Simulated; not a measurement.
# AlB+ (quartet): correlated methods under varied settings, part 2 of 2

Gaussian basis; the settings change from run to run. Earlier steps stand in the parts before.

## Step 10: CCSDT(Q) on ROHF/cc-pVDZ

Contents of in.yaml:

```yaml
crystal:
  periodic: [false, false, false]
  atoms:
    - {symbol: B, position_ang: [0.000000, 0.000000, 0.000000]}
    - {symbol: Al, position_ang: [0.000000, 0.000000, 2.023407]}
basis:
  gaussian: {orbitals: cc-pVDZ}
total_charge: 1
magnetization: {spin_polarized: false, initial_magnetization: 3}
correlation: {method: ccsdt_q, electrons: outside_noble_gas}
accuracy: high
output: {forces: true}
```

Launch:

```sh
> dft run in.yaml --threads 1 --pin off --events-out ev --progress --plain --max-ram 2393MiB
```

Output:

```text
Functional definition: HF
  name "HF"
  cite "Fock, Z. Phys. 61, 126 (1930) doi:10.1007/BF01340294"
  parent pbe
  exchange = exact_x
  correlation = 0
614 factors; integrals over basis functions are off by at most 3.0e-9 eV
mean field evaluation 1: about -7240.7073 eV, gradient 9.2e0 eV
mean field evaluation 2: about -7240.8435 eV, gradient 9.1e0 eV
mean field evaluation 4: about -7241.7217 eV, gradient 1.4e0 eV
mean field evaluation 8: about -7241.8189 eV, gradient 3.1e-1 eV
mean field evaluation 16: about -7241.8245 eV, gradient 1.2e-2 eV
mean field evaluation 32: about -7241.8245 eV, gradient 6.0e-7 eV
mean field evaluation 64: about -7242.6846 eV, gradient 3.5e0 eV
mean field evaluation 96: about -7240.7073 eV, gradient 9.2e0 eV
mean field evaluation 128: about -7230.2569 eV, gradient 1.7e1 eV
mean field evaluation 160: about -7241.8245 eV, gradient 2.1e-7 eV
mean field evaluation 192: about -7242.9081 eV, gradient 3.7e-1 eV
mean field evaluation 224: about -7242.8992 eV, gradient 9.2e-1 eV
mean field evaluation 256: about -7242.9128 eV, gradient 4.5e-4 eV
mean field evaluation 288: about -7241.8245 eV, gradient 1.1e-2 eV
mean field evaluation 320: about -7239.1184 eV, gradient 2.1e0 eV
mean field evaluation 352: about -7238.1594 eV, gradient 6.4e-3 eV
mean field evaluation 384: about -7239.4213 eV, gradient 4.8e-1 eV
mean field evaluation 416: about -7238.1594 eV, gradient 9.1e-3 eV
mean field evaluation 448: about -7242.8563 eV, gradient 1.5e0 eV
mean field evaluation 480: about -7237.6622 eV, gradient 1.0e0 eV
mean field evaluation 512: about -7239.3515 eV, gradient 1.9e0 eV
mean field evaluation 544: about -7239.0697 eV, gradient 2.6e0 eV
mean field evaluation 576: about -7238.1594 eV, gradient 2.1e-3 eV
mean field evaluation 608: about -7242.8811 eV, gradient 1.0e0 eV
mean field evaluation 640: about -7239.0785 eV, gradient 1.7e0 eV
mean field -7242.91282474 eV, -266.1721368866 hartree, gradient 1.1e-8 eV, S^2 3.750000; 13 other end points of the search recorded, 0 dependent functions left out
mean field evaluation 672: about -7242.2761 eV, gradient 6.3e-1 eV
mean field evaluation 704: about -7241.9697 eV, gradient 8.0e0 eV
determinant -7242.91282474 eV, -266.1721368866 hartree, with singles and doubles -7244.82746517 eV, -266.2424986244 hartree
determinant -7241.82454700 eV, -266.1321434172 hartree, with singles and doubles -7244.45549447 eV, -266.2288289534 hartree
determinant -7239.44446105 eV, -266.0446768718 hartree, with singles and doubles -7241.60653515 eV, -266.1241316297 hartree
determinant -7242.91282474 eV, -266.1721368866 hartree, with singles and doubles -7244.82767563 eV, -266.2425063590 hartree
determinant -7241.82454700 eV, -266.1321434172 hartree, with singles and doubles -7244.45626421 eV, -266.2288572411 hartree
6 core orbitals not correlated: weight in the atoms' cores, before any rotation towards them, 1.000 or more for the frozen orbitals, at most 0.000 for the correlated occupied ones
reference -7242.91282474 eV, -266.1721368866 hartree; 4, 1 occupied and 22, 25 virtual orbitals, 614 factors
second order -1.33917572 eV of doubles, -0.03518119 eV of singles
cycle   1  -1.71321960 eV  change   -3.4e-1 eV  update   6.3e-2
cycle   2  -1.95179955 eV  change   -2.4e-1 eV  update   3.5e-2
cycle   3  -1.99085552 eV  change   -3.9e-2 eV  update   1.6e-2
cycle   4  -2.00646317 eV  change   -1.6e-2 eV  update   8.1e-3
cycle   5  -2.00605664 eV  change    4.1e-4 eV  update   3.3e-3
cycle   6  -2.00607660 eV  change   -2.0e-5 eV  update   1.3e-3
cycle   7  -2.00715137 eV  change   -1.1e-3 eV  update   5.9e-4
cycle   8  -2.00716178 eV  change   -1.0e-5 eV  update   2.3e-4
cycle   9  -2.00694376 eV  change    2.2e-4 eV  update   9.1e-5
cycle  10  -2.00699341 eV  change   -5.0e-5 eV  update   3.5e-5
cycle  11  -2.00702168 eV  change   -2.8e-5 eV  update   1.6e-5
cycle  12  -2.00702380 eV  change   -2.1e-6 eV  update   6.2e-6
cycle  13  -2.00701860 eV  change    5.2e-6 eV  update   3.0e-6
cycle  14  -2.00701776 eV  change    8.4e-7 eV  update   1.3e-6
cycle  15  -2.00701859 eV  change   -8.4e-7 eV  update   7.3e-7
cycle  16  -2.00701886 eV  change   -2.7e-7 eV  update   3.2e-7
cycle  17  -2.00701879 eV  change    7.2e-8 eV  update   1.5e-7
cycle  18  -2.00701870 eV  change    8.8e-8 eV  update   6.4e-8
cycle  19  -2.00701867 eV  change    2.7e-8 eV  update   3.3e-8
cycle  20  -2.00701867 eV  change   4.0e-10 eV  update   1.9e-8
cycle  21  -2.00701865 eV  change    2.0e-8 eV  update   1.9e-8
cycle  22  -2.00701864 eV  change    9.5e-9 eV  update   8.1e-9
cycle  23  -2.00701864 eV  change   6.5e-10 eV  update   3.0e-9
cycle  24  -2.00701864 eV  change   -1.3e-9 eV  update   1.2e-9
cycle  25  -2.00701864 eV  change  -3.4e-10 eV  update  4.6e-10
perturbative correction -0.00229279 eV, -0.0000842585 hartree
the calculation of the forces begins
Total energy: -7244.92213618 eV, -266.2459777199 hartree
Atom 0 at     0.000000     0.000000     0.000000 Å, force    -0.000000    -0.000000    -1.008489 eV/Å
Atom 1 at     0.000000     0.000000     2.023407 Å, force     0.000000     0.000000     1.008489 eV/Å
Dipole moment:    -0.000000    -0.000000     0.234230 e Å
```

It took 15 s on 1 thread of Intel Xeon Platinum 8488C, shared host; peak memory 0.27 GiB.

From the report: correlation -2.0093 eV; T1 0.036; largest double amplitude 0.09.

## Step 11: All runs side by side

Where basis and cores are those of an earlier FCI/cc-pVDZ run (-7244.9231 eV), and the state is the same kind, the miss against it is given.

```
                                             level         correlated  functions  energy (eV)  from FCI (meV)    time
                                        FCI/STO-3G  outside noble gas         14   -7158.2718                  0.33 s
                    MRCISD+Q(relaxed)(3,6)/cc-pVDZ  outside noble gas         32   -7244.9726           -49.5   1.4 s
                            CCSD on UHF/cc-pVTZ-DK            valence         64   -7257.4304                   2.6 s
CASSCF(5,9)/def2-mTZVP (lowest root of an average)                            41   -7244.1136                   8.5 s
                                      CISD/cc-pVDZ  outside noble gas         32   -7244.8285            94.6   1.2 s
                               CASSCF(9,6)/cc-pVDZ                            32   -7242.9134          2009.7  0.45 s
                CCSD/def2-SVP (on r2SCAN orbitals)  outside noble gas         32   -7241.9097                     9 s
                                MP2 on ROHF/STO-3G  outside noble gas         14   -7157.7662                   0.3 s
                          CCSDT(Q) on ROHF/cc-pVDZ  outside noble gas         32   -7244.9221             1.0    15 s
```

## Step 12: Outcome

This closing draws on all 2 parts.

| quantity | value |
| --- | --- |
| runs | 9 |
| quickest | MP2 on ROHF/STO-3G, 0.3 s |
| slowest | CCSDT(Q) on ROHF/cc-pVDZ, 15 s |

What this shows: Total energies in different bases, with other cores or another treatment of relativity can't be set against each other. CCSDT(Q) on ROHF/cc-pVDZ took 48 times as long as MP2 on ROHF/STO-3G; the jobs differ in more than the method. Among the correlated runs with a miss given, it spans -50 to +95 meV. Hartree-Fock, CASSCF and CASCI lack dynamic correlation by design.
